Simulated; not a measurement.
**BH₄ (doublet): wB97M-V, B2PLYP, RPA-PBE over a scan of the distance H1–H2 along a hydrogen transfer, cc-pVDZ**

Aim: run BH₄ (doublet) with these functionals over a scan of the distance H1–H2 along a hydrogen transfer, and hold them against the top wave-function level at the same points.

Method: cc-pVDZ, all electrons in the functionals, frozen cores in the correlation of double hybrids and RPA; program: unnamed code, Gaussian basis.

To be run: wB97M-V, B2PLYP, RPA-PBE, at 0.693 Å; 0.745 Å; 0.826 Å; 0.907 Å; 0.988 Å; 1.068 Å; 1.149 Å; 1.230 Å; 1.311 Å.

2 further runs of the same task are left out: 2 for a known fault of the program.

### Step 1. The geometry

The geometry derives from fragments relaxed apart (PBE0/def2-TZVP) and kept rigid, so it is no stationary point. A hydrogen atom is moved between rigid fragments.

5 atoms, charge 0, spin multiplicity 2.

Atoms are counted from 1 here; the program's logs count them from 0.

Bond lengths: H1–H2 0.745 Å, B3–H4 1.191 Å, B3–H5 1.191 Å. Angles: H4–B3–H5 129.4°.

No dispersion term is added; wB97M-V holds VV10 nonlocal correlation.

The geometry shown and the zero of energy belong to the point 0.745 Å. The yardstick, FCI, and other wave-function levels (R restricted, U unrestricted, valence and pair active spaces) come from earlier runs.

### Step 2. wB97M-V, 0.693 Å

in.yaml reads:

```yaml
crystal:
  periodic: [false, false, false]
  atoms:
    - {symbol: H, position_ang: [-2.260241, 0.000000, 0.000000]}
    - {symbol: H, position_ang: [-1.567241, 0.000000, 0.000000]}
    - {symbol: B, position_ang: [0.220759, 0.000000, 0.000000]}
    - {symbol: H, position_ang: [0.729832, 0.000000, 1.077008]}
    - {symbol: H, position_ang: [0.729832, 0.000000, -1.077008]}
basis:
  gaussian: {orbitals: cc-pVDZ}
magnetization: {spin_polarized: true, initial_magnetization: 1}
hamiltonian: {xc: {name: wB97M-V}}
output: {forces: true, orbitals: {seedname: orbitals}}
```

Command:

```sh
$ dft run in.yaml --threads 1 --pin off --events-out ev --progress --plain --max-ram 4096MiB --backend cpu
```

Log:

```text
Functional definition: wB97M-V
  name "wB97M-V"
  cite "Mardirossian & Head-Gordon, J. Chem. Phys. 144, 214110 (2016) doi:10.1063/1.4952647"
  cite "Becke, J. Chem. Phys. 107, 8554 (1997) doi:10.1063/1.475007"
  cite "Vydrov & Van Voorhis, J. Chem. Phys. 133, 244103 (2010) doi:10.1063/1.3521275"
  # Of w^i u^j: cxij and so on, Table III.
  parameter omega = 0.3/bohr
  parameter cx = 0.15
  parameter cx01 = 1.007
  parameter cx10 = 0.259
  parameter css00 = 0.443
  parameter css04 = -1.437
  parameter css10 = -4.535
  parameter css20 = -3.390
  parameter css43 = 4.278
  parameter cos00 = 1.000
  parameter cos10 = 1.358
  parameter cos20 = 2.924
  parameter cos21 = -8.812
  parameter cos60 = -1.390
  parameter cos61 = 9.142
  parameter b = 6.0
  parameter c = 0.01
  gx(w, u) = 1 - cx + cx01*u + cx10*w
  gss(w, u) = css00 + css04*u^4 + css10*w + css20*w^2 + css43*w^4*u^3
  gos(w, u) = cos00 + cos10*w + (cos20 + cos21*u)*w^2 + (cos60 + cos61*u)*w^6
  exchange = spin_sum(e_x_unif_sr(omega)*gx(b97_w, b97_u_x)) + cx*exact_x_sr(omega) + exact_x_lr(omega)
  correlation = spin_sum(e_c_pw_mod_same_spin*gss(b97_w, b97_u_same))
      + integral(e_c_pw_mod_opposite_spin*gos(b97_w_opposite, b97_u_opposite)) + vv10(b, c)
302 factors; integrals over basis functions are off by at most 1.2e-3 eV
126 factors; integrals over basis functions are off by at most 1.3e-5 eV
mean field evaluation 1: about -735.4435 eV, gradient 4.7e0 eV
mean field evaluation 2: about -735.6418 eV, gradient 1.1e0 eV
mean field evaluation 4: about -735.6640 eV, gradient 8.3e-2 eV
mean field evaluation 8: about -735.6645 eV, gradient 5.7e-3 eV
mean field evaluation 16: about -735.6098 eV, gradient 1.0e0 eV
mean field -735.66449372 eV, -27.0351714929 hartree, gradient 1.0e-5 eV, S^2 0.751817; 1 other end points of the search recorded, 0 dependent functions left out
the calculation of the forces begins
reference -735.66452647 eV, -27.0351726964 hartree; 5, 4 occupied and 29, 30 virtual orbitals, 302 factors
Total energy: -735.66452647 eV, -27.0351726964 hartree
Atom 0 at    -2.260241     0.000000     0.000000 Å, force    -4.454740    -0.000000    -0.000000 eV/Å
Atom 1 at    -1.567241     0.000000     0.000000 Å, force     3.529420     0.000000    -0.000000 eV/Å
Atom 2 at     0.220759     0.000000     0.000000 Å, force     0.607595    -0.000000     0.000000 eV/Å
Atom 3 at     0.729832     0.000000     1.077008 Å, force     0.158862     0.000000     0.178450 eV/Å
Atom 4 at     0.729832     0.000000    -1.077008 Å, force     0.158862     0.000000    -0.178450 eV/Å
Dipole moment:     0.096628     0.000000     0.000000 e Å
```

Wall time 1.9 s (1 thread of AMD EPYC 7R13, shared host).

From the report: ⟨S²⟩ of the determinant 0.752 (pure doublet: 0.75).

### Step 3. wB97M-V, 0.745 Å

in.yaml reads:

```yaml
crystal:
  periodic: [false, false, false]
  atoms:
    - {symbol: H, position_ang: [-2.263773, 0.000000, 0.000000]}
    - {symbol: H, position_ang: [-1.518773, 0.000000, 0.000000]}
    - {symbol: B, position_ang: [0.217227, 0.000000, 0.000000]}
    - {symbol: H, position_ang: [0.726300, 0.000000, 1.077008]}
    - {symbol: H, position_ang: [0.726301, 0.000000, -1.077008]}
basis:
  gaussian: {orbitals: cc-pVDZ}
magnetization: {spin_polarized: true, initial_magnetization: 1}
hamiltonian: {xc: {name: wB97M-V}}
output: {forces: true, orbitals: {seedname: orbitals}}
```

Launched as before.

Log:

```text
Functional definition: wB97M-V
  name "wB97M-V"
  cite "Mardirossian & Head-Gordon, J. Chem. Phys. 144, 214110 (2016) doi:10.1063/1.4952647"
  cite "Becke, J. Chem. Phys. 107, 8554 (1997) doi:10.1063/1.475007"
  cite "Vydrov & Van Voorhis, J. Chem. Phys. 133, 244103 (2010) doi:10.1063/1.3521275"
  # Of w^i u^j: cxij and so on, Table III.
  parameter omega = 0.3/bohr
  parameter cx = 0.15
  parameter cx01 = 1.007
  parameter cx10 = 0.259
  parameter css00 = 0.443
  parameter css04 = -1.437
  parameter css10 = -4.535
  parameter css20 = -3.390
  parameter css43 = 4.278
  parameter cos00 = 1.000
  parameter cos10 = 1.358
  parameter cos20 = 2.924
  parameter cos21 = -8.812
  parameter cos60 = -1.390
  parameter cos61 = 9.142
  parameter b = 6.0
  parameter c = 0.01
  gx(w, u) = 1 - cx + cx01*u + cx10*w
  gss(w, u) = css00 + css04*u^4 + css10*w + css20*w^2 + css43*w^4*u^3
  gos(w, u) = cos00 + cos10*w + (cos20 + cos21*u)*w^2 + (cos60 + cos61*u)*w^6
  exchange = spin_sum(e_x_unif_sr(omega)*gx(b97_w, b97_u_x)) + cx*exact_x_sr(omega) + exact_x_lr(omega)
  correlation = spin_sum(e_c_pw_mod_same_spin*gss(b97_w, b97_u_same))
      + integral(e_c_pw_mod_opposite_spin*gos(b97_w_opposite, b97_u_opposite)) + vv10(b, c)
302 factors; integrals over basis functions are off by at most 1.3e-3 eV
126 factors; integrals over basis functions are off by at most 1.3e-5 eV
mean field evaluation 1: about -735.5805 eV, gradient 4.6e0 eV
mean field evaluation 2: about -735.7726 eV, gradient 1.1e0 eV
mean field evaluation 4: about -735.7941 eV, gradient 8.1e-2 eV
mean field evaluation 8: about -735.7947 eV, gradient 5.7e-3 eV
mean field evaluation 16: about -735.7365 eV, gradient 1.1e0 eV
mean field -735.79471510 eV, -27.0399570402 hartree, gradient 1.2e-5 eV, S^2 0.752390; 1 other end points of the search recorded, 0 dependent functions left out
the calculation of the forces begins
reference -735.79474781 eV, -27.0399582425 hartree; 5, 4 occupied and 29, 30 virtual orbitals, 302 factors
Total energy: -735.79474781 eV, -27.0399582425 hartree
Atom 0 at    -2.263773     0.000000     0.000000 Å, force    -2.409683    -0.000000    -0.000000 eV/Å
Atom 1 at    -1.518773     0.000000     0.000000 Å, force     1.627184     0.000000     0.000000 eV/Å
Atom 2 at     0.217227     0.000000     0.000000 Å, force     0.461193     0.000000     0.000000 eV/Å
Atom 3 at     0.726300     0.000000     1.077008 Å, force     0.160653     0.000000     0.169301 eV/Å
Atom 4 at     0.726301     0.000000    -1.077008 Å, force     0.160653     0.000000    -0.169301 eV/Å
Dipole moment:     0.118575     0.000000     0.000000 e Å
```

Wall time 1.9 s (1 thread of AMD EPYC 7R13, shared host).

From the report: ⟨S²⟩ of the determinant 0.752 (pure doublet: 0.75).

### Step 4. wB97M-V, 0.826 Å

in.yaml reads:

```yaml
crystal:
  periodic: [false, false, false]
  atoms:
    - {symbol: H, position_ang: [-2.269273, 0.000000, 0.000000]}
    - {symbol: H, position_ang: [-1.443273, 0.000000, 0.000000]}
    - {symbol: B, position_ang: [0.211727, 0.000000, 0.000000]}
    - {symbol: H, position_ang: [0.720800, 0.000000, 1.077008]}
    - {symbol: H, position_ang: [0.720800, 0.000000, -1.077008]}
basis:
  gaussian: {orbitals: cc-pVDZ}
magnetization: {spin_polarized: true, initial_magnetization: 1}
hamiltonian: {xc: {name: wB97M-V}}
output: {forces: true, orbitals: {seedname: orbitals}}
```

Launched as before.

Log:

```text
Functional definition: wB97M-V
  name "wB97M-V"
  cite "Mardirossian & Head-Gordon, J. Chem. Phys. 144, 214110 (2016) doi:10.1063/1.4952647"
  cite "Becke, J. Chem. Phys. 107, 8554 (1997) doi:10.1063/1.475007"
  cite "Vydrov & Van Voorhis, J. Chem. Phys. 133, 244103 (2010) doi:10.1063/1.3521275"
  # Of w^i u^j: cxij and so on, Table III.
  parameter omega = 0.3/bohr
  parameter cx = 0.15
  parameter cx01 = 1.007
  parameter cx10 = 0.259
  parameter css00 = 0.443
  parameter css04 = -1.437
  parameter css10 = -4.535
  parameter css20 = -3.390
  parameter css43 = 4.278
  parameter cos00 = 1.000
  parameter cos10 = 1.358
  parameter cos20 = 2.924
  parameter cos21 = -8.812
  parameter cos60 = -1.390
  parameter cos61 = 9.142
  parameter b = 6.0
  parameter c = 0.01
  gx(w, u) = 1 - cx + cx01*u + cx10*w
  gss(w, u) = css00 + css04*u^4 + css10*w + css20*w^2 + css43*w^4*u^3
  gos(w, u) = cos00 + cos10*w + (cos20 + cos21*u)*w^2 + (cos60 + cos61*u)*w^6
  exchange = spin_sum(e_x_unif_sr(omega)*gx(b97_w, b97_u_x)) + cx*exact_x_sr(omega) + exact_x_lr(omega)
  correlation = spin_sum(e_c_pw_mod_same_spin*gss(b97_w, b97_u_same))
      + integral(e_c_pw_mod_opposite_spin*gos(b97_w_opposite, b97_u_opposite)) + vv10(b, c)
303 factors; integrals over basis functions are off by at most 1.2e-3 eV
126 factors; integrals over basis functions are off by at most 1.4e-5 eV
mean field evaluation 1: about -735.6463 eV, gradient 4.5e0 eV
mean field evaluation 2: about -735.8329 eV, gradient 1.1e0 eV
mean field evaluation 4: about -735.8544 eV, gradient 8.2e-2 eV
mean field evaluation 8: about -735.8559 eV, gradient 2.1e-3 eV
mean field evaluation 16: about -735.7886 eV, gradient 1.2e0 eV
mean field -735.85589845 eV, -27.0422054869 hartree, gradient 2.4e-5 eV, S^2 0.753633; 1 other end points of the search recorded, 0 dependent functions left out
the calculation of the forces begins
reference -735.85593108 eV, -27.0422066860 hartree; 5, 4 occupied and 29, 30 virtual orbitals, 303 factors
Total energy: -735.85593108 eV, -27.0422066860 hartree
Atom 0 at    -2.269273     0.000000     0.000000 Å, force    -0.577397    -0.000000    -0.000000 eV/Å
Atom 1 at    -1.443273     0.000000     0.000000 Å, force     0.134567     0.000000     0.000000 eV/Å
Atom 2 at     0.211727     0.000000     0.000000 Å, force     0.109483    -0.000000    -0.000000 eV/Å
Atom 3 at     0.720800     0.000000     1.077008 Å, force     0.166674    -0.000000     0.150463 eV/Å
Atom 4 at     0.720800     0.000000    -1.077008 Å, force     0.166674    -0.000000    -0.150463 eV/Å
Dipole moment:     0.156563    -0.000000     0.000000 e Å
```

Run time: 1.9 s. Hardware: 1 thread of AMD EPYC 7R13, shared host.

From the report: ⟨S²⟩ of the determinant 0.754 (pure doublet: 0.75).

From 0.745 Å: -0.061 eV.

### Step 5. wB97M-V, 0.907 Å

in.yaml reads:

```yaml
crystal:
  periodic: [false, false, false]
  atoms:
    - {symbol: H, position_ang: [-2.274774, 0.000000, 0.000000]}
    - {symbol: H, position_ang: [-1.367774, 0.000000, 0.000000]}
    - {symbol: B, position_ang: [0.206226, 0.000000, 0.000000]}
    - {symbol: H, position_ang: [0.715299, 0.000000, 1.077008]}
    - {symbol: H, position_ang: [0.715299, 0.000000, -1.077008]}
basis:
  gaussian: {orbitals: cc-pVDZ}
magnetization: {spin_polarized: true, initial_magnetization: 1}
hamiltonian: {xc: {name: wB97M-V}}
output: {forces: true, orbitals: {seedname: orbitals}}
```

The command is unchanged.

Log:

```text
Functional definition: wB97M-V
  name "wB97M-V"
  cite "Mardirossian & Head-Gordon, J. Chem. Phys. 144, 214110 (2016) doi:10.1063/1.4952647"
  cite "Becke, J. Chem. Phys. 107, 8554 (1997) doi:10.1063/1.475007"
  cite "Vydrov & Van Voorhis, J. Chem. Phys. 133, 244103 (2010) doi:10.1063/1.3521275"
  # Of w^i u^j: cxij and so on, Table III.
  parameter omega = 0.3/bohr
  parameter cx = 0.15
  parameter cx01 = 1.007
  parameter cx10 = 0.259
  parameter css00 = 0.443
  parameter css04 = -1.437
  parameter css10 = -4.535
  parameter css20 = -3.390
  parameter css43 = 4.278
  parameter cos00 = 1.000
  parameter cos10 = 1.358
  parameter cos20 = 2.924
  parameter cos21 = -8.812
  parameter cos60 = -1.390
  parameter cos61 = 9.142
  parameter b = 6.0
  parameter c = 0.01
  gx(w, u) = 1 - cx + cx01*u + cx10*w
  gss(w, u) = css00 + css04*u^4 + css10*w + css20*w^2 + css43*w^4*u^3
  gos(w, u) = cos00 + cos10*w + (cos20 + cos21*u)*w^2 + (cos60 + cos61*u)*w^6
  exchange = spin_sum(e_x_unif_sr(omega)*gx(b97_w, b97_u_x)) + cx*exact_x_sr(omega) + exact_x_lr(omega)
  correlation = spin_sum(e_c_pw_mod_same_spin*gss(b97_w, b97_u_same))
      + integral(e_c_pw_mod_opposite_spin*gos(b97_w_opposite, b97_u_opposite)) + vv10(b, c)
303 factors; integrals over basis functions are off by at most 1.1e-3 eV
126 factors; integrals over basis functions are off by at most 1.3e-5 eV
mean field evaluation 1: about -735.6331 eV, gradient 4.4e0 eV
mean field evaluation 2: about -735.8220 eV, gradient 1.2e0 eV
mean field evaluation 4: about -735.8465 eV, gradient 1.0e-1 eV
mean field evaluation 8: about -735.8489 eV, gradient 8.0e-3 eV
mean field evaluation 16: about -735.7657 eV, gradient 1.3e0 eV
mean field -735.84893395 eV, -27.0419495462 hartree, gradient 2.7e-5 eV, S^2 0.754900; 1 other end points of the search recorded, 0 dependent functions left out
the calculation of the forces begins
reference -735.84896652 eV, -27.0419507433 hartree; 5, 4 occupied and 29, 30 virtual orbitals, 303 factors
Total energy: -735.84896652 eV, -27.0419507433 hartree
Atom 0 at    -2.274774     0.000000     0.000000 Å, force     0.156010     0.000000    -0.000000 eV/Å
Atom 1 at    -1.367774     0.000000     0.000000 Å, force    -0.153521    -0.000000    -0.000000 eV/Å
Atom 2 at     0.206226     0.000000     0.000000 Å, force    -0.364991    -0.000000    -0.000000 eV/Å
Atom 3 at     0.715299     0.000000     1.077008 Å, force     0.181251    -0.000000     0.125958 eV/Å
Atom 4 at     0.715299     0.000000    -1.077008 Å, force     0.181251     0.000000    -0.125958 eV/Å
Dipole moment:     0.191842    -0.000000    -0.000000 e Å
```

Wall time 2 s (1 thread of AMD EPYC 7R13, shared host).

From the report: ⟨S²⟩ of the determinant 0.755 (pure doublet: 0.75).

From 0.745 Å: -0.054 eV.

### Step 6. wB97M-V, 0.988 Å

in.yaml reads:

```yaml
crystal:
  periodic: [false, false, false]
  atoms:
    - {symbol: H, position_ang: [-2.280274, 0.000000, 0.000000]}
    - {symbol: H, position_ang: [-1.292274, 0.000000, 0.000000]}
    - {symbol: B, position_ang: [0.200726, 0.000000, 0.000000]}
    - {symbol: H, position_ang: [0.709799, 0.000000, 1.077008]}
    - {symbol: H, position_ang: [0.709799, 0.000000, -1.077008]}
basis:
  gaussian: {orbitals: cc-pVDZ}
magnetization: {spin_polarized: true, initial_magnetization: 1}
hamiltonian: {xc: {name: wB97M-V}}
output: {orbitals: {seedname: orbitals}}
```

Launched as before.

Log (excerpt; [...] marks lines left out):

```text
Functional definition: wB97M-V
  name "wB97M-V"
  cite "Mardirossian & Head-Gordon, J. Chem. Phys. 144, 214110 (2016) doi:10.1063/1.4952647"
  cite "Becke, J. Chem. Phys. 107, 8554 (1997) doi:10.1063/1.475007"
  cite "Vydrov & Van Voorhis, J. Chem. Phys. 133, 244103 (2010) doi:10.1063/1.3521275"
  # Of w^i u^j: cxij and so on, Table III.
[...]
  gx(w, u) = 1 - cx + cx01*u + cx10*w
[...]
      + integral(e_c_pw_mod_opposite_spin*gos(b97_w_opposite, b97_u_opposite)) + vv10(b, c)
386 factors; their error is unknown
126 factors; integrals over basis functions are off by at most 1.4e-5 eV
[...]
mean field -735.84844863 eV, -27.0419317112 hartree, gradient 4.4e-5 eV, S^2 0.755412; 1 other end points of the search recorded, 0 dependent functions left out
reference -735.84848118 eV, -27.0419329074 hartree; 5, 4 occupied and 29, 30 virtual orbitals, 386 factors
Total energy: -735.84848118 eV, -27.0419329074 hartree
```

Wall time 1.7 s (1 thread of AMD EPYC 7R13, shared host).

From the report: ⟨S²⟩ of the determinant 0.755 (pure doublet: 0.75).

From 0.745 Å: -0.054 eV.

### Step 7. wB97M-V, 1.068 Å

in.yaml reads:

```yaml
crystal:
  periodic: [false, false, false]
  atoms:
    - {symbol: H, position_ang: [-2.285707, 0.000000, 0.000000]}
    - {symbol: H, position_ang: [-1.217707, 0.000000, 0.000000]}
    - {symbol: B, position_ang: [0.195293, 0.000000, 0.000000]}
    - {symbol: H, position_ang: [0.704366, 0.000000, 1.077008]}
    - {symbol: H, position_ang: [0.704366, 0.000000, -1.077008]}
basis:
  gaussian: {orbitals: cc-pVDZ}
magnetization: {spin_polarized: true, initial_magnetization: 1}
hamiltonian: {xc: {name: wB97M-V}}
output: {forces: true, orbitals: {seedname: orbitals}}
```

The command is unchanged.

Log:

```text
Functional definition: wB97M-V
  name "wB97M-V"
  cite "Mardirossian & Head-Gordon, J. Chem. Phys. 144, 214110 (2016) doi:10.1063/1.4952647"
  cite "Becke, J. Chem. Phys. 107, 8554 (1997) doi:10.1063/1.475007"
  cite "Vydrov & Van Voorhis, J. Chem. Phys. 133, 244103 (2010) doi:10.1063/1.3521275"
  # Of w^i u^j: cxij and so on, Table III.
  parameter omega = 0.3/bohr
  parameter cx = 0.15
  parameter cx01 = 1.007
  parameter cx10 = 0.259
  parameter css00 = 0.443
  parameter css04 = -1.437
  parameter css10 = -4.535
  parameter css20 = -3.390
  parameter css43 = 4.278
  parameter cos00 = 1.000
  parameter cos10 = 1.358
  parameter cos20 = 2.924
  parameter cos21 = -8.812
  parameter cos60 = -1.390
  parameter cos61 = 9.142
  parameter b = 6.0
  parameter c = 0.01
  gx(w, u) = 1 - cx + cx01*u + cx10*w
  gss(w, u) = css00 + css04*u^4 + css10*w + css20*w^2 + css43*w^4*u^3
  gos(w, u) = cos00 + cos10*w + (cos20 + cos21*u)*w^2 + (cos60 + cos61*u)*w^6
  exchange = spin_sum(e_x_unif_sr(omega)*gx(b97_w, b97_u_x)) + cx*exact_x_sr(omega) + exact_x_lr(omega)
  correlation = spin_sum(e_c_pw_mod_same_spin*gss(b97_w, b97_u_same))
      + integral(e_c_pw_mod_opposite_spin*gos(b97_w_opposite, b97_u_opposite)) + vv10(b, c)
303 factors; integrals over basis functions are off by at most 1.2e-3 eV
126 factors; integrals over basis functions are off by at most 1.6e-5 eV
mean field evaluation 1: about -735.6172 eV, gradient 4.5e0 eV
mean field evaluation 2: about -735.8387 eV, gradient 1.4e0 eV
mean field evaluation 4: about -735.8814 eV, gradient 1.4e-1 eV
mean field evaluation 8: about -735.8841 eV, gradient 1.0e-2 eV
mean field evaluation 16: about -735.7392 eV, gradient 1.6e0 eV
mean field -735.88412742 eV, -27.0432428826 hartree, gradient 2.5e-5 eV, S^2 0.754842; 1 other end points of the search recorded, 0 dependent functions left out
the calculation of the forces begins
reference -735.88415993 eV, -27.0432440773 hartree; 5, 4 occupied and 29, 30 virtual orbitals, 303 factors
Total energy: -735.88415993 eV, -27.0432440773 hartree
Atom 0 at    -2.285707     0.000000     0.000000 Å, force    -0.005801    -0.000000    -0.000000 eV/Å
Atom 1 at    -1.217707     0.000000     0.000000 Å, force     0.663912     0.000000    -0.000000 eV/Å
Atom 2 at     0.195293     0.000000     0.000000 Å, force    -1.157277    -0.000000     0.000000 eV/Å
Atom 3 at     0.704366     0.000000     1.077008 Å, force     0.249583    -0.000000     0.070057 eV/Å
Atom 4 at     0.704366     0.000000    -1.077008 Å, force     0.249583     0.000000    -0.070057 eV/Å
Dipole moment:     0.220221    -0.000000    -0.000000 e Å
```

Wall time 1.9 s (1 thread of AMD EPYC 7R13, shared host).

From the report: ⟨S²⟩ of the determinant 0.755 (pure doublet: 0.75).

From 0.745 Å: -0.089 eV.

(Part 1 of 3 ends here.)
